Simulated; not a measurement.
# CHSi (doublet): one geometry, many settings at distance Si1–H3 = 2.730 Å

Aim: run CHSi (doublet) at one geometry under a spread of methods and options, and see what each costs and gives.

Computed with an electronic-structure code, Gaussian basis. Level: the settings change from run to run.

24 further runs of the same task are left out: 5 for a known fault of the program, 16 that didn't finish, 3 set aside as unsound or not needed.

### Step 1. The system

The geometry derives from a PBE0/def2-TZVP stationary point (not a proven minimum). One bond is set to the value named and the two fragments are kept rigid.

3 atoms, charge 0, spin multiplicity 2.

Atoms are counted from 1 here; the program's logs count them from 0.

Bond lengths: Si1–C2 1.726 Å.

### Step 2. CCSD on ROHF/def2-SVP

in.yaml reads:

```yaml
crystal:
  periodic: [false, false, false]
  atoms:
    - {symbol: Si, position_ang: [0.000000, 0.000000, -0.334577]}
    - {symbol: C, position_ang: [0.000000, 0.000000, -2.060847]}
    - {symbol: H, position_ang: [0.000000, 0.000000, 2.395423]}
basis:
  gaussian: {orbitals: def2-SVP}
magnetization: {spin_polarized: false, initial_magnetization: 1}
correlation: {method: ccsd, electrons: valence, diis_vectors: 4}
accuracy: high
scf: {lower_state_search: off}
```

Launch:

```bash
$ dft run in.yaml --threads 1 --pin off --events-out ev --progress --plain --max-ram 2393MiB
```

The program printed:

```text
Functional definition: HF
  name "HF"
  cite "Fock, Z. Phys. 61, 126 (1930) doi:10.1007/BF01340294"
  parent pbe
  exchange = exact_x
  correlation = 0
these checks for a lower state are left out or cut short: stability, starts, cluster_reference, orbital_swaps, neighbouring_geometries, increment
642 factors; integrals over basis functions are off by at most 3.4e-9 eV
mean field evaluation 1: about -8893.2540 eV, gradient 1.5e1 eV
mean field evaluation 2: about -8893.2876 eV, gradient 1.5e1 eV
mean field evaluation 4: about -8894.1314 eV, gradient 3.4e0 eV
mean field evaluation 8: about -8894.2048 eV, gradient 2.8e-1 eV
mean field evaluation 16: about -8894.2096 eV, gradient 2.3e-8 eV
mean field -8894.20959120 eV, -326.8561737647 hartree, gradient 2.8e-8 eV, S^2 0.750000; 0 other end points of the search recorded, 0 dependent functions left out
6 core orbitals not correlated: weight in the atoms' cores, before any rotation towards them, 1.000 or more for the frozen orbitals, at most 0.000 for the correlated occupied ones
reference -8894.20959120 eV, -326.8561737647 hartree; 5, 4 occupied and 26, 27 virtual orbitals, 642 factors
second order -6.83848207 eV of doubles, -0.03841373 eV of singles
cycle   1  -6.61632636 eV  change   -8.1e-1 eV  update   1.5e-1
cycle   2  -7.11240179 eV  change   -5.0e-1 eV  update   8.7e-2
cycle   3  -7.33298122 eV  change   -2.2e-1 eV  update   6.3e-2
cycle   4  -7.77711031 eV  change   -4.4e-1 eV  update   4.7e-2
cycle   5  -7.81779068 eV  change   -4.1e-2 eV  update   2.3e-2
cycle   6  -7.82977748 eV  change   -1.2e-2 eV  update   2.0e-2
cycle   7  -7.85043949 eV  change   -2.1e-2 eV  update   1.8e-2
cycle   8  -7.87546251 eV  change   -2.5e-2 eV  update   1.7e-2
cycle   9  -7.89926341 eV  change   -2.4e-2 eV  update   1.7e-2
cycle  10  -7.90507926 eV  change   -5.8e-3 eV  update   1.7e-2
cycle  11  -7.93038917 eV  change   -2.5e-2 eV  update   1.7e-2
cycle  12  -8.17277013 eV  change   -2.4e-1 eV  update   1.6e-2
cycle  13  -7.86460886 eV  change    3.1e-1 eV  update   2.3e-2
cycle  14  -7.75970450 eV  change    1.0e-1 eV  update   1.8e-2
cycle  15  -8.31924290 eV  change   -5.6e-1 eV  update   3.4e-2
cycle  16  -8.13486320 eV  change    1.8e-1 eV  update   2.2e-2
cycle  17  -8.05038683 eV  change    8.4e-2 eV  update   7.5e-3
cycle  18  -7.85605206 eV  change    1.9e-1 eV  update   1.4e-2
cycle  19  -7.98532922 eV  change   -1.3e-1 eV  update   3.2e-2
cycle  20  -8.10398807 eV  change   -1.2e-1 eV  update   2.0e-2
cycle  21  -8.01645791 eV  change    8.8e-2 eV  update   9.0e-3
cycle  22  -8.03986818 eV  change   -2.3e-2 eV  update   1.8e-2
cycle  23  -8.15762848 eV  change   -1.2e-1 eV  update   1.6e-2
cycle  24  -8.20680105 eV  change   -4.9e-2 eV  update   4.2e-3
cycle  25  -8.19491558 eV  change    1.2e-2 eV  update   9.2e-4
cycle  26  -8.20413555 eV  change   -9.2e-3 eV  update   7.7e-4
cycle  27  -8.20125060 eV  change    2.9e-3 eV  update   2.7e-4
cycle  28  -8.20280058 eV  change   -1.5e-3 eV  update   2.0e-4
cycle  29  -8.20286104 eV  change   -6.0e-5 eV  update   9.7e-5
cycle  30  -8.20301058 eV  change   -1.5e-4 eV  update   5.8e-5
cycle  31  -8.20309378 eV  change   -8.3e-5 eV  update   3.7e-5
cycle  32  -8.20318692 eV  change   -9.3e-5 eV  update   2.9e-5
cycle  33  -8.20325240 eV  change   -6.5e-5 eV  update   2.1e-5
cycle  34  -8.20326988 eV  change   -1.7e-5 eV  update   1.0e-5
cycle  35  -8.20327946 eV  change   -9.6e-6 eV  update   4.5e-6
cycle  36  -8.20328244 eV  change   -3.0e-6 eV  update   2.9e-6
cycle  37  -8.20328212 eV  change    3.2e-7 eV  update   1.4e-6
cycle  38  -8.20328222 eV  change   -1.1e-7 eV  update   9.8e-7
cycle  39  -8.20328131 eV  change    9.2e-7 eV  update   8.2e-7
cycle  40  -8.20328128 eV  change    2.9e-8 eV  update   5.8e-7
cycle  41  -8.20328096 eV  change    3.2e-7 eV  update   4.6e-7
cycle  42  -8.20328098 eV  change   -2.3e-8 eV  update   3.5e-7
cycle  43  -8.20328052 eV  change    4.6e-7 eV  update   2.9e-7
cycle  44  -8.20328020 eV  change    3.1e-7 eV  update   2.2e-7
cycle  45  -8.20327975 eV  change    4.6e-7 eV  update   1.7e-7
cycle  46  -8.20327906 eV  change    6.9e-7 eV  update   1.3e-7
cycle  47  -8.20327885 eV  change    2.0e-7 eV  update   6.7e-8
cycle  48  -8.20327864 eV  change    2.1e-7 eV  update   4.1e-8
cycle  49  -8.20327865 eV  change   -3.2e-9 eV  update   2.4e-8
cycle  50  -8.20327863 eV  change    2.0e-8 eV  update   1.6e-8
cycle  51  -8.20327863 eV  change   -9.0e-9 eV  update   1.1e-8
cycle  52  -8.20327863 eV  change    6.3e-9 eV  update   9.1e-9
cycle  53  -8.20327862 eV  change    8.3e-9 eV  update   7.1e-9
cycle  54  -8.20327862 eV  change    2.7e-9 eV  update   4.9e-9
cycle  55  -8.20327860 eV  change    1.2e-8 eV  update   3.7e-9
cycle  56  -8.20327860 eV  change    3.5e-9 eV  update   2.4e-9
cycle  57  -8.20327860 eV  change    5.2e-9 eV  update   1.7e-9
cycle  58  -8.20327860 eV  change   2.7e-10 eV  update   1.1e-9
cycle  59  -8.20327859 eV  change    1.7e-9 eV  update  8.9e-10
cycle  60  -8.20327859 eV  change    1.5e-9 eV  update  6.1e-10
cycle  61  -8.20327859 eV  change   2.3e-10 eV  update  4.2e-10
cycle  62  -8.20327859 eV  change   9.2e-10 eV  update  3.4e-10
cycle  63  -8.20327859 eV  change   8.5e-10 eV  update  2.5e-10
cycle  64  -8.20327859 eV  change   6.5e-10 eV  update  1.6e-10
WARN: these amplitudes may be one of several solutions (largest doubles amplitude 0.27, level shift 3.11 eV)
Total energy: -8902.41286979 eV, -327.1576386925 hartree
Checks for a lower state left out: stability, starts, cluster_reference, orbital_swaps, neighbouring_geometries, increment
```

Run time: 1.2 s. Hardware: 1 thread of Arm Neoverse V1, shared host.

From the report: correlation -8.2033 eV; T1 0.202; largest double amplitude 0.27. The report flags that the cluster equations may have other roots.

### Step 3. BCCD(T) on ROHF/6-31++G**

in.yaml reads:

```yaml
crystal:
  periodic: [false, false, false]
  atoms:
    - {symbol: Si, position_ang: [0.000000, 0.000000, -0.334577]}
    - {symbol: C, position_ang: [0.000000, 0.000000, -2.060847]}
    - {symbol: H, position_ang: [0.000000, 0.000000, 2.395423]}
basis:
  gaussian: {orbitals: "6-31++G**", fitting: {mean_field: def2-universal-jkfit}}
magnetization: {spin_polarized: false, initial_magnetization: 1}
correlation: {method: bccd_t, electrons: outside_noble_gas}
accuracy: high
```

Launched as before.

The program printed:

```text
Functional definition: HF
  name "HF"
  cite "Fock, Z. Phys. 61, 126 (1930) doi:10.1007/BF01340294"
  parent pbe
  exchange = exact_x
  correlation = 0
221 factors; integrals over basis functions are off by at most 4.4e-1 eV
mean field evaluation 1: about -8895.9509 eV, gradient 1.9e1 eV
mean field evaluation 2: about -8894.3019 eV, gradient 2.7e1 eV
mean field evaluation 4: about -8897.3367 eV, gradient 9.7e-1 eV
mean field evaluation 8: about -8897.3581 eV, gradient 1.1e-2 eV
mean field evaluation 16: about -8897.3521 eV, gradient 3.2e-1 eV
mean field evaluation 32: about -8890.8953 eV, gradient 1.7e1 eV
mean field evaluation 64: about -8898.7805 eV, gradient 4.2e-2 eV
mean field evaluation 96: about -8898.7795 eV, gradient 1.2e-1 eV
mean field evaluation 128: about -8893.2320 eV, gradient 1.8e0 eV
mean field evaluation 160: about -8892.6673 eV, gradient 7.8e0 eV
mean field evaluation 192: about -8897.7766 eV, gradient 6.5e-1 eV
mean field evaluation 224: about -8897.7923 eV, gradient 9.1e-2 eV
mean field evaluation 256: about -8897.3563 eV, gradient 1.9e-1 eV
mean field evaluation 288: about -8894.6352 eV, gradient 4.4e-1 eV
mean field evaluation 320: about -8893.6340 eV, gradient 3.8e-3 eV
mean field evaluation 352: about -8893.8648 eV, gradient 3.4e0 eV
mean field -8898.78049393 eV, -327.0241513417 hartree, gradient 2.1e-8 eV, S^2 0.750000; 9 other end points of the search recorded, 0 dependent functions left out
mean field evaluation 384: about -8897.3929 eV, gradient 2.5e0 eV
mean field evaluation 416: about -8899.5038 eV, gradient 2.9e0 eV
mean field evaluation 448: about -8897.4037 eV, gradient 4.9e-3 eV
mean field evaluation 480: about -8900.9700 eV, gradient 8.7e-1 eV
mean field evaluation 512: about -8898.5127 eV, gradient 3.2e0 eV
mean field evaluation 544: about -8899.9728 eV, gradient 6.0e-1 eV
determinant -8898.78049393 eV, -327.0241513417 hartree, with singles and doubles -8904.26765774 eV, -327.2258008926 hartree
determinant -8897.79247780 eV, -326.9878424189 hartree, with singles and doubles -8904.68252185 eV, -327.2410468673 hartree
determinant -8897.35811038 eV, -326.9718797106 hartree, with singles and doubles -8905.18947818 eV, -327.2596771688 hartree
determinant -8898.78049393 eV, -327.0241513417 hartree, with singles and doubles -8904.25893763 eV, -327.2254804344 hartree
determinant -8897.79247780 eV, -326.9878424189 hartree, with singles and doubles -8904.68151396 eV, -327.2410098280 hartree
determinant -8897.35811038 eV, -326.9718797106 hartree, with singles and doubles -8905.14991225 eV, -327.2582231479 hartree
determinant -8897.79247780 eV, -326.9878424189 hartree, with singles and doubles -8904.68824173 eV, -327.2412570690 hartree
determinant -8897.35811038 eV, -326.9718797106 hartree, with singles and doubles -8905.49216732 eV, -327.2708007895 hartree
unrestricted determinant -8900.97906821 eV, -327.1049474564 hartree, S^2 2.2907
6 core orbitals not correlated: weight in the atoms' cores, before any rotation towards them, 1.000 or more for the frozen orbitals, at most 0.000 for the correlated occupied ones
reference -8897.35811038 eV, -326.9718797106 hartree; 5, 4 occupied and 37, 38 virtual orbitals, 221 factors
second order -6.84779635 eV of doubles, -0.03817644 eV of singles
cycle   1  -8.00745081 eV  change    1.3e-1 eV  update   1.6e-1
cycle   2  -8.43887423 eV  change   -4.3e-1 eV  update   8.1e-2
cycle   3  -8.27321854 eV  change    1.7e-1 eV  update   3.4e-2
cycle   4  -8.25495524 eV  change    1.8e-2 eV  update   3.2e-2
cycle   5  -8.28233291 eV  change   -2.7e-2 eV  update   2.8e-2
cycle   6  -8.32380254 eV  change   -4.1e-2 eV  update   2.3e-2
cycle   7  -8.33186886 eV  change   -8.1e-3 eV  update   1.6e-2
cycle   8  -8.32899481 eV  change    2.9e-3 eV  update   8.4e-3
cycle   9  -8.32952713 eV  change   -5.3e-4 eV  update   4.4e-3
cycle  10  -8.32883041 eV  change    7.0e-4 eV  update   3.4e-3
cycle  11  -8.32962664 eV  change   -8.0e-4 eV  update   2.1e-3
cycle  12  -8.32919560 eV  change    4.3e-4 eV  update   1.2e-3
cycle  13  -8.32922749 eV  change   -3.2e-5 eV  update   9.9e-4
cycle  14  -8.32985144 eV  change   -6.2e-4 eV  update   5.7e-4
cycle  15  -8.32980322 eV  change    4.8e-5 eV  update   4.2e-4
cycle  16  -8.32976400 eV  change    3.9e-5 eV  update   1.7e-4
cycle  17  -8.32971898 eV  change    4.5e-5 eV  update   1.0e-4
cycle  18  -8.32969280 eV  change    2.6e-5 eV  update   6.5e-5
cycle  19  -8.32969920 eV  change   -6.4e-6 eV  update   4.4e-5
cycle  20  -8.32968439 eV  change    1.5e-5 eV  update   2.7e-5
cycle  21  -8.32968606 eV  change   -1.7e-6 eV  update   1.5e-5
cycle  22  -8.32968103 eV  change    5.0e-6 eV  update   8.9e-6
cycle  23  -8.32967877 eV  change    2.3e-6 eV  update   5.4e-6
cycle  24  -8.32967931 eV  change   -5.4e-7 eV  update   3.6e-6
cycle  25  -8.32967756 eV  change    1.8e-6 eV  update   2.5e-6
cycle  26  -8.32967827 eV  change   -7.1e-7 eV  update   1.6e-6
cycle  27  -8.32967805 eV  change    2.2e-7 eV  update   1.0e-6
cycle  28  -8.32967900 eV  change   -9.5e-7 eV  update   6.7e-7
cycle  29  -8.32967920 eV  change   -2.0e-7 eV  update   4.0e-7
cycle  30  -8.32967952 eV  change   -3.2e-7 eV  update   3.3e-7
cycle  31  -8.32967973 eV  change   -2.2e-7 eV  update   1.7e-7
cycle  32  -8.32967974 eV  change   -1.0e-8 eV  update   7.8e-8
cycle  33  -8.32967972 eV  change    2.3e-8 eV  update   4.3e-8
cycle  34  -8.32967971 eV  change    1.1e-8 eV  update   2.7e-8
cycle  35  -8.32967970 eV  change    8.8e-9 eV  update   1.9e-8
cycle  36  -8.32967970 eV  change    3.5e-9 eV  update   1.1e-8
cycle  37  -8.32967970 eV  change  -2.4e-10 eV  update   6.2e-9
cycle  38  -8.32967970 eV  change    1.3e-9 eV  update   3.6e-9
cycle  39  -8.32967970 eV  change   3.2e-10 eV  update   2.0e-9
cycle  40  -8.32967970 eV  change  -1.5e-12 eV  update  9.8e-10
cycle  41  -8.32967970 eV  change   2.7e-10 eV  update  5.3e-10
perturbative correction -0.34327500 eV, -0.0126151234 hartree
WARN: the results are in doubt because among natural orbitals full CI differs from the method by -0.108 eV
Total energy: -8906.03106507 eV, -327.2906049168 hartree
In doubt: among natural orbitals full CI differs from the method by -0.108 eV
```

Run time: 7.5 s. Hardware: 1 thread of Arm Neoverse V1, shared host.

From the report: correlation -8.6730 eV; largest double amplitude 0.08. Mind the lines of doubt at the end of the log.

### Step 4. CASSCF(3,4)/6-31G

in.yaml reads:

```yaml
crystal:
  periodic: [false, false, false]
  atoms:
    - {symbol: Si, position_ang: [0.000000, 0.000000, -0.334577]}
    - {symbol: C, position_ang: [0.000000, 0.000000, -2.060847]}
    - {symbol: H, position_ang: [0.000000, 0.000000, 2.395423]}
basis:
  gaussian: {orbitals: 6-31G}
magnetization: {spin_polarized: false, initial_magnetization: 1}
correlation: {active_space: {window: {electrons: 3, orbitals: 4}, states: [{multiplicity: 2, weights: [1, 0.5, 0.5, 1]}, {multiplicity: 4, weights: [1]}]}}
accuracy: high
```

The command is unchanged.

The program printed:

```text
Functional definition: HF
  name "HF"
  cite "Fock, Z. Phys. 61, 126 (1930) doi:10.1007/BF01340294"
  parent pbe
  exchange = exact_x
  correlation = 0
517 factors; integrals over basis functions are off by at most 2.8e-9 eV
mean field evaluation 1: about -8895.6004 eV, gradient 1.1e1 eV
mean field evaluation 2: about -8895.6027 eV, gradient 1.1e1 eV
mean field evaluation 4: about -8896.1077 eV, gradient 3.2e0 eV
mean field evaluation 8: about -8896.1858 eV, gradient 2.0e-1 eV
mean field evaluation 16: about -8896.1880 eV, gradient 2.2e-8 eV
mean field evaluation 32: about -8896.8180 eV, gradient 1.0e0 eV
mean field evaluation 64: about -8890.4062 eV, gradient 1.0e1 eV
mean field evaluation 96: about -8891.3227 eV, gradient 1.7e1 eV
mean field evaluation 128: about -8895.0145 eV, gradient 1.3e0 eV
mean field evaluation 160: about -8896.8309 eV, gradient 1.6e-6 eV
mean field -8897.46094784 eV, -326.9756589174 hartree, gradient 1.4e-8 eV, S^2 0.750000; 11 other end points of the search recorded, 0 dependent functions left out
reference -8897.46094784 eV, -326.9756589174 hartree; 11, 10 occupied and 13, 14 virtual orbitals, 517 factors
state -8899.17773582 eV, -327.0387497121 hartree
state -8897.88532745 eV, -326.9912545806 hartree
state -8897.80870908 eV, -326.9884389071 hartree
state -8896.93308049 eV, -326.9562601503 hartree
state -8898.95583331 eV, -327.0305949452 hartree
the orbitals are reached from a further start. From the first start the search ends at -8898.22489549 eV, -327.0037334756 hartree
Total energy: -8898.22841697 eV, -327.0038628879 hartree
```

Run time: 2.3 s. Hardware: 1 thread of Arm Neoverse V1, shared host.

From the report: 24 determinants; active occupations (of the averaged states) 1.12, 0.98, 0.87, 0.03.

(Part 1 of 2 ends here.)
